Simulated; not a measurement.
# AlH3O (triplet): one geometry, many settings at distance Al1–H4 along a hydrogen transfer = 1.753 Å

What do other methods and options give for AlH3O (triplet) at this geometry, and how long do they take?

The runs use an electronic-structure code, Gaussian basis; the settings change from run to run.

13 further runs of the same task are left out: 9 for a known fault of the program, 1 for a mislabelled method, 3 that didn't finish.

### 1 The geometry

The geometry derives from fragments relaxed apart (PBE0/def2-TZVP) and kept rigid, so it is no stationary point. A hydrogen atom is moved between rigid fragments.

5 atoms, charge 0, spin multiplicity 3.

Atoms are counted from 1 here; the program's logs count them from 0.

Bond lengths: Al1–H2 1.586 Å, Al1–H3 1.586 Å, Al1–H4 1.753 Å, H4–O5 1.212 Å. Angles: H2–Al1–H3 120.0°, H2–Al1–H4 120.0°, H3–Al1–H4 120.0°, Al1–H4–O5 180.0°.

### 2 CCSD(T) on ROHF/cc-pVDZ

in.yaml

```yaml
crystal:
  periodic: [false, false, false]
  atoms:
    - {symbol: Al, position_ang: [-1.034821, 0.000000, 0.000000]}
    - {symbol: H, position_ang: [-1.827745, 1.373384, 0.000000]}
    - {symbol: H, position_ang: [-1.827745, -1.373384, 0.000000]}
    - {symbol: H, position_ang: [0.718179, 0.000000, 0.000000]}
    - {symbol: O, position_ang: [1.930179, 0.000000, 0.000000]}
basis:
  gaussian: {orbitals: cc-pVDZ}
magnetization: {spin_polarized: false, initial_magnetization: 2}
correlation: {method: ccsd_t, electrons: outside_noble_gas, diis_vectors: 1}
accuracy: high
scf: {lower_state_search: off}
```

Command:

```
$ dft run in.yaml --threads 1 --pin off --events-out ev --progress --plain --max-ram 2393MiB
```

The program printed, shortened:

```text
Functional definition: HF
  name "HF"
  cite "Fock, Z. Phys. 61, 126 (1930) doi:10.1007/BF01340294"
  parent pbe
[...]
945 factors; integrals over basis functions are off by at most 1.7e-8 eV
[...]
mean field -8663.29363382 eV, -318.3701688515 hartree, gradient 1.9e-8 eV, S^2 2.000000; 0 other end points of the search recorded, 0 dependent functions left out
6 core orbitals not correlated: weight in the atoms' cores, before any rotation towards them, 1.000 or more for the frozen orbitals, at most 0.000 for the correlated occupied ones
reference -8663.29363382 eV, -318.3701688515 hartree; 7, 5 occupied and 34, 36 virtual orbitals, 945 factors
second order -5.99379252 eV of doubles, -0.20671270 eV of singles
cycle   1  -6.80583808 eV  change   -6.0e-1 eV  update   6.7e-2
[...]
cycle  42  -7.10702093 eV  change  -3.0e-10 eV  update   1.4e-9
perturbative correction -0.11794595 eV, -0.0043344337 hartree
Total energy: -8670.51860070 eV, -318.6356814872 hartree
Checks for a lower state left out: stability, starts, cluster_reference, orbital_swaps, neighbouring_geometries, increment
```

Wall time 1.3 s (1 thread of AMD EPYC 9R45, shared host).

From the report: correlation -7.2250 eV; T1 0.024; largest double amplitude 0.05.

### 3 MP2 on UHF/cc-pVDZ

Changes to in.yaml since step 2:

```diff
@@ -10,5 +10,4 @@
   gaussian: {orbitals: cc-pVDZ}
-magnetization: {spin_polarized: false, initial_magnetization: 2}
-correlation: {method: ccsd_t, electrons: outside_noble_gas, diis_vectors: 1}
-accuracy: high
-scf: {lower_state_search: off}
+magnetization: {spin_polarized: true, initial_magnetization: 2}
+correlation: {method: mp2, electrons: outside_noble_gas}
+scf: {lower_state_search: light}
```

The command is unchanged.

The program printed, shortened:

```text
Functional definition: HF
  name "HF"
  cite "Fock, Z. Phys. 61, 126 (1930) doi:10.1007/BF01340294"
  parent pbe
[...]
438 factors; integrals over basis functions are off by at most 1.9e-3 eV
[...]
mean field -8663.68515093 eV, -318.3845568400 hartree, gradient 5.1e-6 eV, S^2 2.042859; 11 other end points of the search recorded, 0 dependent functions left out
6 core orbitals not correlated: weight in the atoms' cores, before any rotation towards them, 1.000 or more for the frozen orbitals, at most 0.000 for the correlated occupied ones
reference -8663.68515093 eV, -318.3845568400 hartree; 7, 5 occupied and 34, 36 virtual orbitals, 438 factors
second order -5.67799562 eV of doubles, -0.00000000 eV of singles
Total energy: -8669.36314655 eV, -318.5932193305 hartree
```

It took 0.66 s on 1 thread of AMD EPYC 9R45, shared host.

From the report: ⟨S²⟩ of the determinant 2.043 (pure triplet: 2.00).

### 4 NEVPT2(4,4)/def2-SVP

Changes to in.yaml since step 3:

```diff
@@ -9,5 +9,5 @@
 basis:
-  gaussian: {orbitals: cc-pVDZ}
-magnetization: {spin_polarized: true, initial_magnetization: 2}
-correlation: {method: mp2, electrons: outside_noble_gas}
-scf: {lower_state_search: light}
+  gaussian: {orbitals: def2-SVP}
+magnetization: {spin_polarized: false, initial_magnetization: 2}
+correlation: {method: sc_nevpt2, electrons: outside_noble_gas, active_space: {window: {electrons: 4, orbitals: 4}, states: [{multiplicity: 3, weights: [1, 0.5, 1, 1]}], root: 1}}
+accuracy: high
```

The command is unchanged.

The program printed, shortened:

```text
Functional definition: HF
  name "HF"
  cite "Fock, Z. Phys. 61, 126 (1930) doi:10.1007/BF01340294"
  parent pbe
[...]
879 factors; integrals over basis functions are off by at most 3.7e-9 eV
[...]
mean field -8659.25917327 eV, -318.2219051611 hartree, gradient 2.6e-8 eV, S^2 2.000000; 11 other end points of the search recorded, 0 dependent functions left out
reference -8659.25917327 eV, -318.2219051611 hartree; 13, 11 occupied and 34, 36 virtual orbitals, 879 factors
state -8658.99615138 eV, -318.2122392848 hartree
state -8658.96347371 eV, -318.2110384028 hartree
state -8656.24326662 eV, -318.1110726360 hartree
state -8656.22509479 eV, -318.1104048334 hartree
state -8658.99615138 eV, -318.2122392848 hartree; corrected -8665.31949430 eV, -318.4446178511 hartree
state -8658.96347371 eV, -318.2110384028 hartree; corrected -8665.30208341 eV, -318.4439780127 hartree
[...]
state -8655.89955340 eV, -318.0984414079 hartree
state -8658.90499007 eV, -318.2088891685 hartree; corrected -8665.52855393 eV, -318.4523006508 hartree
state -8658.84312987 eV, -318.2066158482 hartree; corrected -8665.53536243 eV, -318.4525508586 hartree
state -8656.58500425 eV, -318.1236312620 hartree; corrected -8662.71827185 eV, -318.3490246892 hartree
state -8655.89955340 eV, -318.0984414079 hartree; corrected -8662.67767948 eV, -318.3475329472 hartree
state -8658.90499007 eV, -318.2088891685 hartree; corrected -8665.52855393 eV, -318.4523006508 hartree
state -8658.84312987 eV, -318.2066158482 hartree; corrected -8665.53536243 eV, -318.4525508586 hartree
state -8656.58500425 eV, -318.1236312620 hartree; corrected -8662.71827185 eV, -318.3490246892 hartree
state -8655.89955340 eV, -318.0984414079 hartree; corrected -8662.67767948 eV, -318.3475329472 hartree
WARN: the results are in doubt because another end's mean lies 0.039 eV lower, and its corrected mean 0.138 eV higher
Total energy: -8665.53536243 eV, -318.4525508586 hartree
In doubt: another end's mean lies 0.039 eV lower, and its corrected mean 0.138 eV higher
```

Run time: 3.2 s. Hardware: 1 thread of AMD EPYC 9R45, shared host.

From the report: 18 determinants; active occupations (of the averaged states) 1.55, 1.17, 1.00, 0.29. The program marks this result as in doubt; its last lines say why.

### 5 CCSD/6-31G

in.yaml

```yaml
crystal:
  periodic: [false, false, false]
  atoms:
    - {symbol: Al, position_ang: [-1.034821, 0.000000, 0.000000]}
    - {symbol: H, position_ang: [-1.827745, 1.373384, 0.000000]}
    - {symbol: H, position_ang: [-1.827745, -1.373384, 0.000000]}
    - {symbol: H, position_ang: [0.718179, 0.000000, 0.000000]}
    - {symbol: O, position_ang: [1.930179, 0.000000, 0.000000]}
basis:
  gaussian: {orbitals: 6-31G}
magnetization: {spin_polarized: true, initial_magnetization: 2}
hamiltonian: {xc: {name: PBE}}
correlation: {method: ccsd, electrons: outside_noble_gas}
```

Same command.

The program printed, shortened:

```text
Functional definition: PBE
  name "PBE"
  cite "Perdew, Burke & Ernzerhof, Phys. Rev. Lett. 77, 3865 (1996) doi:10.1103/PhysRevLett.77.3865"
  parent pbe
[...]
309 factors; integrals over basis functions are off by at most 2.8e-4 eV
[...]
mean field -8680.40701270 eV, -318.9990739256 hartree, gradient 7.1e-9 eV, S^2 2.004181; 9 other end points of the search recorded, 0 dependent functions left out
6 core orbitals not correlated: weight in the atoms' cores, before any rotation towards them, 1.000 or more for the frozen orbitals, at most 0.000 for the correlated occupied ones
reference -8661.38124792 eV, -318.2998899660 hartree; 7, 5 occupied and 15, 17 virtual orbitals, 309 factors
second order -3.70735647 eV of doubles, -0.38144371 eV of singles
cycle   1  -4.24537001 eV  change   -1.6e-1 eV  update   7.2e-2
[...]
cycle  12  -4.51098001 eV  change    3.6e-6 eV  update   7.3e-6
Total energy: -8665.89222793 eV, -318.4656654236 hartree
```

Wall time 3.3 s (1 thread of AMD EPYC 9R45, shared host).

From the report: ⟨S²⟩ of the determinant 2.004 (pure triplet: 2.00); correlation -4.5110 eV; T1 0.025; largest double amplitude 0.05. The orbitals are Kohn-Sham ones, so correlation energy and T1 don't compare with those on Hartree-Fock orbitals.

### 6 The runs in one table

Where basis and cores are those of an earlier UCCSDT(Q)/cc-pVDZ run (-8670.5548 eV), and the state is the same kind, the miss against it is given. † marks a result that the program doubts.

```
                                                level         correlated  functions  energy (eV)  from UCCSDT(Q) (meV)    time
                              CCSD(T) on ROHF/cc-pVDZ  outside noble gas         47   -8670.5186                  36.2   1.3 s
                                   MP2 on UHF/cc-pVDZ  outside noble gas         47   -8669.3631                1191.6  0.66 s
NEVPT2(4,4)/def2-SVP (excited root 1 of an average) †  outside noble gas         47   -8665.5354                         3.2 s
                         CCSD/6-31G (on PBE orbitals)  outside noble gas         28   -8665.8922                         3.3 s
```

### 7 What came out

| quantity | value |
| --- | --- |
| runs | 4 |
| quickest | MP2 on UHF/cc-pVDZ, 0.66 s |
| slowest | CCSD/6-31G (on PBE orbitals), 3.3 s |

**Reading.** Total energies in different bases, with other cores or another treatment of relativity can't be set against each other. CCSD/6-31G (on PBE orbitals) took 5 times as long as MP2 on UHF/cc-pVDZ; the jobs differ in more than the method. Among the correlated runs with a miss given, it spans +36 to +1192 meV.
